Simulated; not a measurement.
**BF+ (doublet): B97M-V, PBE0 over a scan of the distance B1–F2, 6-31G**

Aim: run BF+ (doublet) with these functionals over a scan of the distance B1–F2, and hold them against the top wave-function level at the same points.

The runs use an electronic-structure code, Gaussian basis; 6-31G, all electrons in the functionals.

To be run: B97M-V, PBE0, at 0.956 Å; 1.070 Å; 1.212 Å; 1.308 Å; 1.494 Å; 1.688 Å; 1.910 Å; 2.222 Å; 2.728 Å; 3.298 Å; 4.182 Å.

30 further runs of the same task are left out: 8 for a known fault of the program, 14 that didn't finish, 8 set aside as unsound or not needed. Runs told in other sessions of the task aren't counted.

## (1) The system

The geometry derives from a PBE0/def2-TZVP stationary point (not a proven minimum). One bond is set to the value named and the two fragments are kept rigid.

2 atoms, charge 1, spin multiplicity 2.

Atoms are counted from 1 here; the program's logs count them from 0.

Bond lengths: B1–F2 1.212 Å.

No dispersion term is added; B97M-V holds VV10 nonlocal correlation.

The geometry shown and the zero of energy belong to the point 1.212 Å. The yardstick, FCI, and other wave-function levels (R restricted, U unrestricted, valence and pair active spaces) come from earlier runs.

## (2) B97M-V, 0.956 Å

in.yaml reads:

```yaml
crystal:
  periodic: [false, false, false]
  atoms:
    - {symbol: B, position_ang: [0.000000, 0.000000, 0.000000]}
    - {symbol: F, position_ang: [0.000000, 0.000000, 0.956000]}
basis:
  gaussian: {orbitals: 6-31G}
total_charge: 1
magnetization: {spin_polarized: true, initial_magnetization: 1}
hamiltonian: {xc: {name: B97M-V}}
```

Command:

```bash
> dft run in.yaml --threads 1 --pin off --events-out ev --progress --plain --max-ram 2393MiB
```

The program printed, shortened:

```text
Functional definition: B97M-V
  name "B97M-V"
  cite "Mardirossian & Head-Gordon, J. Chem. Phys. 142, 074111 (2015) doi:10.1063/1.4907719"
  cite "Becke, J. Chem. Phys. 107, 8554 (1997) doi:10.1063/1.475007"
  cite "Vydrov & Van Voorhis, J. Chem. Phys. 133, 244103 (2010) doi:10.1063/1.3521275"
  # Of w^i u^j: cxij and so on, Table III.
[...]
  gx(w, u) = cx00 + cx01*u + cx02*u^2 + (cx10 + cx11*u)*w
  gss(w, u) = css00 + css02*u^2 + css10*w + (css32*w^3 + css42*w^4)*u^2
  gos(w, u) = cos00 + cos01*u + cos03*u^3 + cos10*w + cos32*w^3*u^2
[...]
      + integral(e_c_pw_mod_opposite_spin*gos(b97_w_opposite, b97_u_opposite)) + vv10(b, c)
202 factors; integrals over basis functions are off by at most 8.8e-5 eV
[...]
a density is far from that of the atoms, so the factors are made again for it
218 factors; integrals over basis functions are off by at most 5.7e-5 eV
[...]
mean field -3373.64964623 eV, -123.9793377571 hartree, gradient 1.0e-5 eV, S^2 0.754250; 0 other end points of the search recorded, 0 dependent functions left out
reference -3373.64967093 eV, -123.9793386649 hartree; 7, 6 occupied and 11, 12 virtual orbitals, 218 factors
Total energy: -3373.64967093 eV, -123.9793386649 hartree
```

Wall time 3.3 s (1 thread of Arm Neoverse N1, shared host).

From the report: ⟨S²⟩ of the determinant 0.754 (pure doublet: 0.75).

## (3) B97M-V, 1.070 Å

Changes to in.yaml since step 2:

```diff
@@ -4,3 +4,3 @@
     - {symbol: B, position_ang: [0.000000, 0.000000, 0.000000]}
-    - {symbol: F, position_ang: [0.000000, 0.000000, 0.956000]}
+    - {symbol: F, position_ang: [0.000000, 0.000000, 1.070000]}
 basis:
```

Launched as before.

The program printed, shortened:

```text
Functional definition: B97M-V
  name "B97M-V"
  cite "Mardirossian & Head-Gordon, J. Chem. Phys. 142, 074111 (2015) doi:10.1063/1.4907719"
  cite "Becke, J. Chem. Phys. 107, 8554 (1997) doi:10.1063/1.475007"
  cite "Vydrov & Van Voorhis, J. Chem. Phys. 133, 244103 (2010) doi:10.1063/1.3521275"
  # Of w^i u^j: cxij and so on, Table III.
[...]
  gx(w, u) = cx00 + cx01*u + cx02*u^2 + (cx10 + cx11*u)*w
  gss(w, u) = css00 + css02*u^2 + css10*w + (css32*w^3 + css42*w^4)*u^2
  gos(w, u) = cos00 + cos01*u + cos03*u^3 + cos10*w + cos32*w^3*u^2
[...]
      + integral(e_c_pw_mod_opposite_spin*gos(b97_w_opposite, b97_u_opposite)) + vv10(b, c)
201 factors; integrals over basis functions are off by at most 9.6e-5 eV
[...]
mean field -3377.62517209 eV, -124.1254356376 hartree, gradient 1.6e-5 eV, S^2 0.755256; 0 other end points of the search recorded, 0 dependent functions left out
reference -3377.62519651 eV, -124.1254365350 hartree; 7, 6 occupied and 11, 12 virtual orbitals, 201 factors
Total energy: -3377.62519651 eV, -124.1254365350 hartree
```

It took 1.8 s on 1 thread of Arm Neoverse N1, shared host.

From the report: ⟨S²⟩ of the determinant 0.755 (pure doublet: 0.75).

## (4) B97M-V, 1.212 Å

Changes to in.yaml since step 3:

```diff
@@ -4,3 +4,3 @@
     - {symbol: B, position_ang: [0.000000, 0.000000, 0.000000]}
-    - {symbol: F, position_ang: [0.000000, 0.000000, 1.070000]}
+    - {symbol: F, position_ang: [0.000000, 0.000000, 1.212300]}
 basis:
```

The command is unchanged.

The program printed, shortened:

```text
Functional definition: B97M-V
  name "B97M-V"
  cite "Mardirossian & Head-Gordon, J. Chem. Phys. 142, 074111 (2015) doi:10.1063/1.4907719"
  cite "Becke, J. Chem. Phys. 107, 8554 (1997) doi:10.1063/1.475007"
  cite "Vydrov & Van Voorhis, J. Chem. Phys. 133, 244103 (2010) doi:10.1063/1.3521275"
  # Of w^i u^j: cxij and so on, Table III.
[...]
  gx(w, u) = cx00 + cx01*u + cx02*u^2 + (cx10 + cx11*u)*w
  gss(w, u) = css00 + css02*u^2 + css10*w + (css32*w^3 + css42*w^4)*u^2
  gos(w, u) = cos00 + cos01*u + cos03*u^3 + cos10*w + cos32*w^3*u^2
[...]
      + integral(e_c_pw_mod_opposite_spin*gos(b97_w_opposite, b97_u_opposite)) + vv10(b, c)
201 factors; integrals over basis functions are off by at most 1.2e-4 eV
[...]
mean field -3379.19997615 eV, -124.1833086196 hartree, gradient 2.7e-5 eV, S^2 0.756702; 0 other end points of the search recorded, 0 dependent functions left out
reference -3379.19999992 eV, -124.1833094932 hartree; 7, 6 occupied and 11, 12 virtual orbitals, 201 factors
Total energy: -3379.19999992 eV, -124.1833094932 hartree
```

Run time: 1.8 s. Hardware: 1 thread of Arm Neoverse N1, shared host.

From the report: ⟨S²⟩ of the determinant 0.757 (pure doublet: 0.75).

## (5) B97M-V, 1.308 Å

Changes to in.yaml since step 4:

```diff
@@ -4,3 +4,3 @@
     - {symbol: B, position_ang: [0.000000, 0.000000, 0.000000]}
-    - {symbol: F, position_ang: [0.000000, 0.000000, 1.212300]}
+    - {symbol: F, position_ang: [0.000000, 0.000000, 1.308000]}
 basis:
```

Launched as before.

The program printed, shortened:

```text
Functional definition: B97M-V
  name "B97M-V"
  cite "Mardirossian & Head-Gordon, J. Chem. Phys. 142, 074111 (2015) doi:10.1063/1.4907719"
  cite "Becke, J. Chem. Phys. 107, 8554 (1997) doi:10.1063/1.475007"
  cite "Vydrov & Van Voorhis, J. Chem. Phys. 133, 244103 (2010) doi:10.1063/1.3521275"
  # Of w^i u^j: cxij and so on, Table III.
[...]
  gx(w, u) = cx00 + cx01*u + cx02*u^2 + (cx10 + cx11*u)*w
  gss(w, u) = css00 + css02*u^2 + css10*w + (css32*w^3 + css42*w^4)*u^2
  gos(w, u) = cos00 + cos01*u + cos03*u^3 + cos10*w + cos32*w^3*u^2
[...]
      + integral(e_c_pw_mod_opposite_spin*gos(b97_w_opposite, b97_u_opposite)) + vv10(b, c)
201 factors; integrals over basis functions are off by at most 1.3e-4 eV
[...]
mean field -3379.23760525 eV, -124.1846914636 hartree, gradient 3.1e-5 eV, S^2 0.757711; 0 other end points of the search recorded, 0 dependent functions left out
reference -3379.23762866 eV, -124.1846923236 hartree; 7, 6 occupied and 11, 12 virtual orbitals, 201 factors
Total energy: -3379.23762866 eV, -124.1846923236 hartree
```

Wall time 2.2 s (1 thread of Arm Neoverse N1, shared host).

From the report: ⟨S²⟩ of the determinant 0.758 (pure doublet: 0.75).

From 1.212 Å: -0.038 eV.

## (6) B97M-V, 1.494 Å

Changes to in.yaml since step 5:

```diff
@@ -4,3 +4,3 @@
     - {symbol: B, position_ang: [0.000000, 0.000000, 0.000000]}
-    - {symbol: F, position_ang: [0.000000, 0.000000, 1.308000]}
+    - {symbol: F, position_ang: [0.000000, 0.000000, 1.494000]}
 basis:
```

Same command.

The program printed, shortened:

```text
Functional definition: B97M-V
  name "B97M-V"
  cite "Mardirossian & Head-Gordon, J. Chem. Phys. 142, 074111 (2015) doi:10.1063/1.4907719"
  cite "Becke, J. Chem. Phys. 107, 8554 (1997) doi:10.1063/1.475007"
  cite "Vydrov & Van Voorhis, J. Chem. Phys. 133, 244103 (2010) doi:10.1063/1.3521275"
  # Of w^i u^j: cxij and so on, Table III.
[...]
  gx(w, u) = cx00 + cx01*u + cx02*u^2 + (cx10 + cx11*u)*w
  gss(w, u) = css00 + css02*u^2 + css10*w + (css32*w^3 + css42*w^4)*u^2
  gos(w, u) = cos00 + cos01*u + cos03*u^3 + cos10*w + cos32*w^3*u^2
[...]
      + integral(e_c_pw_mod_opposite_spin*gos(b97_w_opposite, b97_u_opposite)) + vv10(b, c)
201 factors; integrals over basis functions are off by at most 1.8e-4 eV
[...]
mean field -3378.34260712 eV, -124.1518008889 hartree, gradient 6.2e-5 eV, S^2 0.758795; 0 other end points of the search recorded, 0 dependent functions left out
reference -3378.34263020 eV, -124.1518017370 hartree; 7, 6 occupied and 11, 12 virtual orbitals, 201 factors
Total energy: -3378.34263020 eV, -124.1518017370 hartree
```

Run time: 1.9 s. Hardware: 1 thread of Arm Neoverse N1, shared host.

From the report: ⟨S²⟩ of the determinant 0.759 (pure doublet: 0.75).

From 1.212 Å: +0.857 eV.

## (7) B97M-V, 1.688 Å

Changes to in.yaml since step 6:

```diff
@@ -4,3 +4,3 @@
     - {symbol: B, position_ang: [0.000000, 0.000000, 0.000000]}
-    - {symbol: F, position_ang: [0.000000, 0.000000, 1.494000]}
+    - {symbol: F, position_ang: [0.000000, 0.000000, 1.688000]}
 basis:
```

Same command.

The program printed, shortened:

```text
Functional definition: B97M-V
  name "B97M-V"
  cite "Mardirossian & Head-Gordon, J. Chem. Phys. 142, 074111 (2015) doi:10.1063/1.4907719"
  cite "Becke, J. Chem. Phys. 107, 8554 (1997) doi:10.1063/1.475007"
  cite "Vydrov & Van Voorhis, J. Chem. Phys. 133, 244103 (2010) doi:10.1063/1.3521275"
  # Of w^i u^j: cxij and so on, Table III.
[...]
  gx(w, u) = cx00 + cx01*u + cx02*u^2 + (cx10 + cx11*u)*w
  gss(w, u) = css00 + css02*u^2 + css10*w + (css32*w^3 + css42*w^4)*u^2
  gos(w, u) = cos00 + cos01*u + cos03*u^3 + cos10*w + cos32*w^3*u^2
[...]
      + integral(e_c_pw_mod_opposite_spin*gos(b97_w_opposite, b97_u_opposite)) + vv10(b, c)
201 factors; integrals over basis functions are off by at most 2.3e-4 eV
[...]
mean field -3377.03745763 eV, -124.1038375298 hartree, gradient 2.2e-5 eV, S^2 0.760641; 0 other end points of the search recorded, 0 dependent functions left out
reference -3377.03748062 eV, -124.1038383747 hartree; 7, 6 occupied and 11, 12 virtual orbitals, 201 factors
Total energy: -3377.03748062 eV, -124.1038383747 hartree
```

It took 1.8 s on 1 thread of Arm Neoverse N1, shared host.

From the report: ⟨S²⟩ of the determinant 0.761 (pure doublet: 0.75).

From 1.212 Å: +2.163 eV.

## (8) B97M-V, 1.910 Å

Changes to in.yaml since step 7:

```diff
@@ -4,3 +4,3 @@
     - {symbol: B, position_ang: [0.000000, 0.000000, 0.000000]}
-    - {symbol: F, position_ang: [0.000000, 0.000000, 1.688000]}
+    - {symbol: F, position_ang: [0.000000, 0.000000, 1.910000]}
 basis:
```

Launched as before.

The program printed, shortened:

```text
Functional definition: B97M-V
  name "B97M-V"
  cite "Mardirossian & Head-Gordon, J. Chem. Phys. 142, 074111 (2015) doi:10.1063/1.4907719"
  cite "Becke, J. Chem. Phys. 107, 8554 (1997) doi:10.1063/1.475007"
  cite "Vydrov & Van Voorhis, J. Chem. Phys. 133, 244103 (2010) doi:10.1063/1.3521275"
  # Of w^i u^j: cxij and so on, Table III.
[...]
  gx(w, u) = cx00 + cx01*u + cx02*u^2 + (cx10 + cx11*u)*w
  gss(w, u) = css00 + css02*u^2 + css10*w + (css32*w^3 + css42*w^4)*u^2
  gos(w, u) = cos00 + cos01*u + cos03*u^3 + cos10*w + cos32*w^3*u^2
[...]
      + integral(e_c_pw_mod_opposite_spin*gos(b97_w_opposite, b97_u_opposite)) + vv10(b, c)
201 factors; integrals over basis functions are off by at most 2.2e-4 eV
[...]
mean field -3375.89127381 eV, -124.0617160512 hartree, gradient 1.7e-5 eV, S^2 0.784070; 4 other end points of the search recorded, 0 dependent functions left out
reference -3375.89129664 eV, -124.0617168901 hartree; 7, 6 occupied and 11, 12 virtual orbitals, 201 factors
Total energy: -3375.89129664 eV, -124.0617168901 hartree
```

Run time: 4.1 s. Hardware: 1 thread of Arm Neoverse N1, shared host.

From the report: ⟨S²⟩ of the determinant 0.784 (pure doublet: 0.75).

From 1.212 Å: +3.309 eV.

## (9) B97M-V, 2.222 Å

Changes to in.yaml since step 8:

```diff
@@ -4,3 +4,3 @@
     - {symbol: B, position_ang: [0.000000, 0.000000, 0.000000]}
-    - {symbol: F, position_ang: [0.000000, 0.000000, 1.910000]}
+    - {symbol: F, position_ang: [0.000000, 0.000000, 2.222000]}
 basis:
```

Launched as before.

The program printed, shortened:

```text
Functional definition: B97M-V
  name "B97M-V"
  cite "Mardirossian & Head-Gordon, J. Chem. Phys. 142, 074111 (2015) doi:10.1063/1.4907719"
  cite "Becke, J. Chem. Phys. 107, 8554 (1997) doi:10.1063/1.475007"
  cite "Vydrov & Van Voorhis, J. Chem. Phys. 133, 244103 (2010) doi:10.1063/1.3521275"
  # Of w^i u^j: cxij and so on, Table III.
[...]
  gx(w, u) = cx00 + cx01*u + cx02*u^2 + (cx10 + cx11*u)*w
  gss(w, u) = css00 + css02*u^2 + css10*w + (css32*w^3 + css42*w^4)*u^2
  gos(w, u) = cos00 + cos01*u + cos03*u^3 + cos10*w + cos32*w^3*u^2
[...]
      + integral(e_c_pw_mod_opposite_spin*gos(b97_w_opposite, b97_u_opposite)) + vv10(b, c)
201 factors; integrals over basis functions are off by at most 2.6e-4 eV
[...]
mean field -3375.51920139 eV, -124.0480426420 hartree, gradient 1.5e-6 eV, S^2 0.753660; 5 other end points of the search recorded, 0 dependent functions left out
reference -3375.51922369 eV, -124.0480434613 hartree; 7, 6 occupied and 11, 12 virtual orbitals, 201 factors
Total energy: -3375.51922369 eV, -124.0480434613 hartree
```

Wall time 8 s (1 thread of Arm Neoverse N1, shared host).

From the report: ⟨S²⟩ of the determinant 0.754 (pure doublet: 0.75).

From 1.212 Å: +3.681 eV.

## (10) B97M-V, 2.728 Å

Changes to in.yaml since step 9:

```diff
@@ -4,3 +4,3 @@
     - {symbol: B, position_ang: [0.000000, 0.000000, 0.000000]}
-    - {symbol: F, position_ang: [0.000000, 0.000000, 2.222000]}
+    - {symbol: F, position_ang: [0.000000, 0.000000, 2.728000]}
 basis:
```

Launched as before.

The program printed, shortened:

```text
Functional definition: B97M-V
  name "B97M-V"
  cite "Mardirossian & Head-Gordon, J. Chem. Phys. 142, 074111 (2015) doi:10.1063/1.4907719"
  cite "Becke, J. Chem. Phys. 107, 8554 (1997) doi:10.1063/1.475007"
  cite "Vydrov & Van Voorhis, J. Chem. Phys. 133, 244103 (2010) doi:10.1063/1.3521275"
  # Of w^i u^j: cxij and so on, Table III.
[...]
  gx(w, u) = cx00 + cx01*u + cx02*u^2 + (cx10 + cx11*u)*w
  gss(w, u) = css00 + css02*u^2 + css10*w + (css32*w^3 + css42*w^4)*u^2
  gos(w, u) = cos00 + cos01*u + cos03*u^3 + cos10*w + cos32*w^3*u^2
[...]
      + integral(e_c_pw_mod_opposite_spin*gos(b97_w_opposite, b97_u_opposite)) + vv10(b, c)
201 factors; integrals over basis functions are off by at most 2.8e-4 eV
[...]
mean field -3375.41988337 eV, -124.0443927722 hartree, gradient 5.1e-6 eV, S^2 0.753335; 4 other end points of the search recorded, 0 dependent functions left out
reference -3375.41990669 eV, -124.0443936291 hartree; 7, 6 occupied and 11, 12 virtual orbitals, 201 factors
Total energy: -3375.41990669 eV, -124.0443936291 hartree
```

Wall time 6.5 s (1 thread of Arm Neoverse N1, shared host).

From the report: ⟨S²⟩ of the determinant 0.753 (pure doublet: 0.75).

From 1.212 Å: +3.780 eV.

## (11) B97M-V, 3.298 Å

Changes to in.yaml since step 10:

```diff
@@ -4,3 +4,3 @@
     - {symbol: B, position_ang: [0.000000, 0.000000, 0.000000]}
-    - {symbol: F, position_ang: [0.000000, 0.000000, 2.728000]}
+    - {symbol: F, position_ang: [0.000000, 0.000000, 3.298000]}
 basis:
```

Launched as before.

The program printed, shortened:

```text
Functional definition: B97M-V
  name "B97M-V"
  cite "Mardirossian & Head-Gordon, J. Chem. Phys. 142, 074111 (2015) doi:10.1063/1.4907719"
  cite "Becke, J. Chem. Phys. 107, 8554 (1997) doi:10.1063/1.475007"
  cite "Vydrov & Van Voorhis, J. Chem. Phys. 133, 244103 (2010) doi:10.1063/1.3521275"
  # Of w^i u^j: cxij and so on, Table III.
[...]
  gx(w, u) = cx00 + cx01*u + cx02*u^2 + (cx10 + cx11*u)*w
  gss(w, u) = css00 + css02*u^2 + css10*w + (css32*w^3 + css42*w^4)*u^2
  gos(w, u) = cos00 + cos01*u + cos03*u^3 + cos10*w + cos32*w^3*u^2
[...]
      + integral(e_c_pw_mod_opposite_spin*gos(b97_w_opposite, b97_u_opposite)) + vv10(b, c)
201 factors; integrals over basis functions are off by at most 5.0e-4 eV
[...]
mean field -3375.24901407 eV, -124.0381134411 hartree, gradient 1.4e-6 eV, S^2 0.753092; 3 other end points of the search recorded, 0 dependent functions left out
reference -3375.24903774 eV, -124.0381143111 hartree; 7, 6 occupied and 11, 12 virtual orbitals, 201 factors
Total energy: -3375.24903774 eV, -124.0381143111 hartree
```

Run time: 7 s. Hardware: 1 thread of Arm Neoverse N1, shared host.

From the report: ⟨S²⟩ of the determinant 0.753 (pure doublet: 0.75).

From 1.212 Å: +3.951 eV.

## (12) B97M-V, 4.182 Å

Changes to in.yaml since step 11:

```diff
@@ -4,3 +4,3 @@
     - {symbol: B, position_ang: [0.000000, 0.000000, 0.000000]}
-    - {symbol: F, position_ang: [0.000000, 0.000000, 3.298000]}
+    - {symbol: F, position_ang: [0.000000, 0.000000, 4.182000]}
 basis:
```

The command is unchanged.

The program printed, shortened:

```text
Functional definition: B97M-V
  name "B97M-V"
  cite "Mardirossian & Head-Gordon, J. Chem. Phys. 142, 074111 (2015) doi:10.1063/1.4907719"
  cite "Becke, J. Chem. Phys. 107, 8554 (1997) doi:10.1063/1.475007"
  cite "Vydrov & Van Voorhis, J. Chem. Phys. 133, 244103 (2010) doi:10.1063/1.3521275"
  # Of w^i u^j: cxij and so on, Table III.
[...]
  gx(w, u) = cx00 + cx01*u + cx02*u^2 + (cx10 + cx11*u)*w
  gss(w, u) = css00 + css02*u^2 + css10*w + (css32*w^3 + css42*w^4)*u^2
  gos(w, u) = cos00 + cos01*u + cos03*u^3 + cos10*w + cos32*w^3*u^2
[...]
      + integral(e_c_pw_mod_opposite_spin*gos(b97_w_opposite, b97_u_opposite)) + vv10(b, c)
201 factors; integrals over basis functions are off by at most 1.9e-4 eV
[...]
mean field -3375.12728516 eV, -124.0336399863 hartree, gradient 2.1e-6 eV, S^2 0.752193; 5 other end points of the search recorded, 0 dependent functions left out
reference -3375.12730954 eV, -124.0336408823 hartree; 7, 6 occupied and 11, 12 virtual orbitals, 201 factors
Total energy: -3375.12730954 eV, -124.0336408823 hartree
```

Wall time 23 s (1 thread of Arm Neoverse N1, shared host).

From the report: ⟨S²⟩ of the determinant 0.752 (pure doublet: 0.75).

From 1.212 Å: +4.073 eV.

## (13) PBE0, 0.956 Å

in.yaml reads:

```yaml
crystal:
  periodic: [false, false, false]
  atoms:
    - {symbol: B, position_ang: [0.000000, 0.000000, 0.000000]}
    - {symbol: F, position_ang: [0.000000, 0.000000, 0.956000]}
basis:
  gaussian: {orbitals: 6-31G}
total_charge: 1
magnetization: {spin_polarized: true, initial_magnetization: 1}
hamiltonian: {xc: {name: PBE0}}
output: {orbitals: {seedname: orbitals}}
```

Same command.

The program printed, shortened:

```text
Functional definition: PBE0
  name "PBE0"
  cite "Adamo & Barone, J. Chem. Phys. 110, 6158 (1999) doi:10.1063/1.478522"
  cite "Perdew, Burke & Ernzerhof, Phys. Rev. Lett. 77, 3865 (1996) doi:10.1103/PhysRevLett.77.3865"
  parent pbe
[...]
202 factors; integrals over basis functions are off by at most 8.8e-5 eV
[...]
a density is far from that of the atoms, so the factors are made again for it
218 factors; integrals over basis functions are off by at most 5.7e-5 eV
[...]
mean field -3370.82152500 eV, -123.8754062190 hartree, gradient 1.0e-5 eV, S^2 0.753335; 0 other end points of the search recorded, 0 dependent functions left out
reference -3370.82153789 eV, -123.8754066924 hartree; 7, 6 occupied and 11, 12 virtual orbitals, 218 factors
Total energy: -3370.82153789 eV, -123.8754066924 hartree
```

It took 0.78 s on 1 thread of Arm Neoverse N1, shared host.

From the report: ⟨S²⟩ of the determinant 0.753 (pure doublet: 0.75).

## (14) PBE0, 1.070 Å

in.yaml reads:

```yaml
crystal:
  periodic: [false, false, false]
  atoms:
    - {symbol: B, position_ang: [0.000000, 0.000000, 0.000000]}
    - {symbol: F, position_ang: [0.000000, 0.000000, 1.070000]}
basis:
  gaussian: {orbitals: 6-31G}
total_charge: 1
magnetization: {spin_polarized: true, initial_magnetization: 1}
hamiltonian: {xc: {name: PBE0}}
output: {forces: true, orbitals: {seedname: orbitals}}
```

Same command.

The program printed, shortened:

```text
Functional definition: PBE0
  name "PBE0"
  cite "Adamo & Barone, J. Chem. Phys. 110, 6158 (1999) doi:10.1063/1.478522"
  cite "Perdew, Burke & Ernzerhof, Phys. Rev. Lett. 77, 3865 (1996) doi:10.1103/PhysRevLett.77.3865"
  parent pbe
[...]
201 factors; integrals over basis functions are off by at most 9.6e-5 eV
[...]
mean field -3374.80613710 eV, -124.0218380128 hartree, gradient 7.2e-5 eV, S^2 0.754058; 0 other end points of the search recorded, 0 dependent functions left out
[...]
reference -3374.80614981 eV, -124.0218384798 hartree; 7, 6 occupied and 11, 12 virtual orbitals, 201 factors
Total energy: -3374.80614981 eV, -124.0218384798 hartree
Atom 0 at     0.000000     0.000000     0.000000 Å, force     0.000000    -0.000000   -21.245565 eV/Å
Atom 1 at     0.000000     0.000000     1.070000 Å, force    -0.000000     0.000000    21.245565 eV/Å
Dipole moment:     0.000000    -0.000000    -0.591806 e Å
```

It took 0.54 s on 1 thread of Arm Neoverse N1, shared host.

From the report: ⟨S²⟩ of the determinant 0.754 (pure doublet: 0.75).

## (15) PBE0, 1.212 Å

in.yaml reads:

```yaml
crystal:
  periodic: [false, false, false]
  atoms:
    - {symbol: B, position_ang: [0.000000, 0.000000, 0.000000]}
    - {symbol: F, position_ang: [0.000000, 0.000000, 1.212300]}
basis:
  gaussian: {orbitals: 6-31G}
total_charge: 1
magnetization: {spin_polarized: true, initial_magnetization: 1}
hamiltonian: {xc: {name: PBE0}}
output: {orbitals: {seedname: orbitals}}
```

Same command.

The program printed:

```text
Functional definition: PBE0
  name "PBE0"
  cite "Adamo & Barone, J. Chem. Phys. 110, 6158 (1999) doi:10.1063/1.478522"
  cite "Perdew, Burke & Ernzerhof, Phys. Rev. Lett. 77, 3865 (1996) doi:10.1103/PhysRevLett.77.3865"
  parent pbe
  parameter a = 0.25
  parameter kappa = 0.804
  parameter beta = 0.06672455060314922
  exchange = (1 - a)*pbe_x(kappa = kappa, mu = beta*pi^2/3) + a*exact_x
  correlation = pbe_c(beta = beta)
201 factors; integrals over basis functions are off by at most 1.2e-4 eV
mean field evaluation 1: about -3363.9089 eV, gradient 6.1e1 eV
mean field evaluation 2: about -3265.1138 eV, gradient 1.7e2 eV
mean field evaluation 4: about -3376.3656 eV, gradient 1.2e0 eV
mean field evaluation 8: about -3376.3719 eV, gradient 1.1e-2 eV
mean field -3376.37195039 eV, -124.0793805898 hartree, gradient 2.9e-5 eV, S^2 0.755081; 0 other end points of the search recorded, 0 dependent functions left out
reference -3376.37196277 eV, -124.0793810448 hartree; 7, 6 occupied and 11, 12 virtual orbitals, 201 factors
Total energy: -3376.37196277 eV, -124.0793810448 hartree
```

Run time: 0.45 s. Hardware: 1 thread of Arm Neoverse N1, shared host.

From the report: ⟨S²⟩ of the determinant 0.755 (pure doublet: 0.75).

(Part 1 of 2 ends here.)
